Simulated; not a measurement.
# C2H3FN2: a spread of methods and bases, part 2 of 2

Gaussian basis; the settings change from run to run. The steps go on from the part before.

### 9 B2GP-PLYP/cc-pVTZ

This run has atoms shaken by 0.15 Å, density fitting with cc-pVTZ-jkfit, finite nuclei, the search for lower states set to light.

Input file in.yaml:

```yaml
crystal:
  periodic: [false, false, false]
  atoms:
    - {symbol: N, position_ang: [0.341389, 2.189090, 0.067811]}
    - {symbol: C, position_ang: [0.410668, 0.840998, 0.294438]}
    - {symbol: N, position_ang: [-0.557953, -0.081118, -0.463526]}
    - {symbol: C, position_ang: [-0.158894, -1.501526, -0.397615]}
    - {symbol: F, position_ang: [0.801798, -1.858634, 0.376319]}
    - {symbol: H, position_ang: [-0.264438, 2.477773, -0.420331]}
    - {symbol: H, position_ang: [1.357442, 0.187167, 0.593643]}
    - {symbol: H, position_ang: [-0.770724, -1.969447, -0.666143]}
basis:
  gaussian: {orbitals: cc-pVTZ, fitting: {mean_field: cc-pVTZ-jkfit}, nuclear_model: gaussian}
hamiltonian: {xc: {name: B2GP-PLYP}}
scf: {lower_state_search: light}
output: {forces: true}
```

Command:

```bash
$ dft run in.yaml --threads 2 --pin off --events-out ev --progress --plain --max-ram 4352MiB
```

The program printed:

```text
Functional definition: B2GP-PLYP
  name "B2GP-PLYP"
  cite "Karton, Tarnopolsky, Lamère, Schatz & Martin, J. Phys. Chem. A 112, 12868 (2008) doi:10.1021/jp801805p"
  cite "Becke, Phys. Rev. A 38, 3098 (1988) doi:10.1103/PhysRevA.38.3098"
  cite "Lee, Yang & Parr, Phys. Rev. B 37, 785 (1988) doi:10.1103/PhysRevB.37.785"
  parameter a = 0.65
  parameter c = 0.36
  exchange = (1 - a)*b88_x + a*exact_x
  correlation = (1 - c)*lyp_c + c*(mp2_os + mp2_ss)
485 factors; integrals over basis functions are off by at most 8.2e-1 eV
mean field evaluation 1: about -7791.2704 eV, gradient 5.3e1 eV
mean field evaluation 2: about -7791.2710 eV, gradient 5.3e1 eV
mean field evaluation 4: about -7797.1560 eV, gradient 7.0e0 eV
mean field evaluation 8: about -7797.3107 eV, gradient 2.3e-1 eV
mean field evaluation 16: about -7797.3110 eV, gradient 3.0e-4 eV
mean field -7797.31097082 eV, -286.5458929705 hartree, gradient 4.2e-6 eV, S^2 0.000000; 0 other end points of the search recorded, 0 dependent functions left out; unrestricted orbitals would lower it
5 core orbitals not correlated: weight in the atoms' cores, before any rotation towards them, 1.000 or more for the frozen orbitals, at most 0.000 for the correlated occupied ones
reference -7797.31107139 eV, -286.5458966662 hartree; 14, 14 occupied and 173, 173 virtual orbitals, 485 factors
second order -31.31760113 eV of doubles, -0.00000000 eV of singles
the calculation of the forces begins
Total energy: -7808.58540779 eV, -286.9602208871 hartree
Atom 0 at     0.341389     2.189090     0.067811 Å, force    12.640021   -10.467008    10.733021 eV/Å
Atom 1 at     0.410668     0.840998     0.294438 Å, force    -0.172505     1.624428    -4.068113 eV/Å
Atom 2 at    -0.557953    -0.081118    -0.463526 Å, force     3.286602    -4.733823     1.455462 eV/Å
Atom 3 at    -0.158894    -1.501526    -0.397615 Å, force    12.136445    21.807083     7.304745 eV/Å
Atom 4 at     0.801798    -1.858634     0.376319 Å, force     0.945948    -1.452770     0.251634 eV/Å
Atom 5 at    -0.264438     2.477773    -0.420331 Å, force   -11.616866     4.376489    -8.659493 eV/Å
Atom 6 at     1.357442     0.187167     0.593643 Å, force    -2.022304     2.584460     0.328220 eV/Å
Atom 7 at    -0.770724    -1.969447    -0.666143 Å, force   -15.197342   -13.738858    -7.345478 eV/Å
Dipole moment:    -0.059927    -0.630152    -0.088545 e Å
```

Wall time 9 s (2 threads of Arm Neoverse V1, shared host); peak memory 0.37 GiB.

Largest force 26.004 eV/Å, dipole 3.07 D.

### 10 r2SCAN50/def2-mTZVP

This run has charge +1, multiplicity 2.

Input file in.yaml:

```yaml
crystal:
  periodic: [false, false, false]
  atoms:
    - {symbol: N, position_ang: [0.228609, 2.039845, 0.118864]}
    - {symbol: C, position_ang: [0.349110, 0.794437, 0.269351]}
    - {symbol: N, position_ang: [-0.484708, -0.133392, -0.379966]}
    - {symbol: C, position_ang: [-0.308768, -1.361395, -0.243412]}
    - {symbol: F, position_ang: [0.649960, -1.925782, 0.497077]}
    - {symbol: H, position_ang: [-0.541798, 2.231892, -0.525088]}
    - {symbol: H, position_ang: [1.128067, 0.411493, 0.929826]}
    - {symbol: H, position_ang: [-0.928271, -2.114198, -0.722651]}
basis:
  gaussian: {orbitals: def2-mTZVP}
total_charge: 1
magnetization: {spin_polarized: true, initial_magnetization: 1}
hamiltonian: {xc: {name: r2SCAN50}}
```

Same command.

The program printed:

```text
Functional definition: r2SCAN50
  name "r2SCAN50"
  cite "Bursch, Neugebauer, Ehlert & Grimme, J. Chem. Phys. 156, 134105 (2022) doi:10.1063/5.0086040"
  cite "Furness, Kaplan, Ning, Perdew & Sun, J. Phys. Chem. Lett. 11, 8208 (2020) doi:10.1021/acs.jpclett.0c02405"
  cite "Furness, Kaplan, Ning, Perdew & Sun, J. Phys. Chem. Lett. 11, 9248 (2020) doi:10.1021/acs.jpclett.0c03077"
  parent r2scan
  parameter a = 0.5
  parameter k0 = 0.174
  parameter k1 = 0.065
  parameter a1 = 4.9479
  exchange = (1 - a)*r2scan_x(k0 = k0, k1 = k1, a1 = a1) + a*exact_x
  correlation = r2scan_c
1026 factors; their error is unknown
mean field evaluation 1: about -7798.4917 eV, gradient 3.9e1 eV
mean field evaluation 2: about -7799.9624 eV, gradient 3.5e1 eV
mean field evaluation 4: about -7804.0346 eV, gradient 2.4e0 eV
mean field evaluation 8: about -7804.2757 eV, gradient 3.9e-1 eV
mean field evaluation 16: about -7804.3264 eV, gradient 1.7e-2 eV
mean field evaluation 32: about -7804.3265 eV, gradient 6.2e-5 eV
mean field -7804.32648155 eV, -286.8037082343 hartree, gradient 1.8e-5 eV, S^2 0.784473; 2 other end points of the search recorded, 0 dependent functions left out
reference -7804.32648733 eV, -286.8037084470 hartree; 19, 18 occupied and 85, 86 virtual orbitals, 1026 factors
Total energy: -7804.32648733 eV, -286.8037084470 hartree
```

It took 13 s on 2 threads of Arm Neoverse V1, shared host; peak memory 0.38 GiB.

⟨S²⟩ 0.784.

### 11 All runs side by side

```
               level  charge  multiplicity  geometry  functions  energy (eV)   time
rPW86-PBE/cc-pVTZ-DK       0             3   relaxed        192    -7837.750    9 s
   r2SCAN0/def2-SVPD       0             1   relaxed        127    -7807.799  7.5 s
        wPBEh/STO-3G       0             1   relaxed         28    -7705.973  0.8 s
      SPW92/def2-SVP      -1             2    shaken         85    -7750.526    3 s
  B2PLYP/aug-cc-pVTZ       0             1   relaxed        299    -7816.222   20 s
      B2PLYP/cc-pVTZ       0             1   relaxed        192    -7815.926   13 s
    PBEsol/def2-SVPD       0             3   relaxed        127    -7772.785   10 s
   B2GP-PLYP/cc-pVTZ       0             1    shaken        192    -7808.585    9 s
 r2SCAN50/def2-mTZVP       1             2   relaxed        104    -7804.326   13 s
```

### 12 Results

What follows sums up all 2 parts.

| quantity | value |
| --- | --- |
| runs | 9 |
| quickest | wPBEh/STO-3G, 0.8 s |
| slowest | B2PLYP/aug-cc-pVTZ, 20 s |
| spread of total energies, same state and geometry | 110.2 eV |
| dipole, same state and geometry | 2.28 to 2.75 D |

B2PLYP/aug-cc-pVTZ took 24 times as long as wPBEh/STO-3G. The jobs differ in tasks and options as well as level. The totals spread over 110 eV; they can't be compared across methods or bases. At the PBE0-D4/def2-TZVP geometry and in the same state, runs without warnings or point charges leave forces up to 4.61 eV/Å (wPBEh/STO-3G), against 26.0 eV/Å where the atoms were moved. At that geometry and state the dipole changes by 20 % between the lowest and highest value.
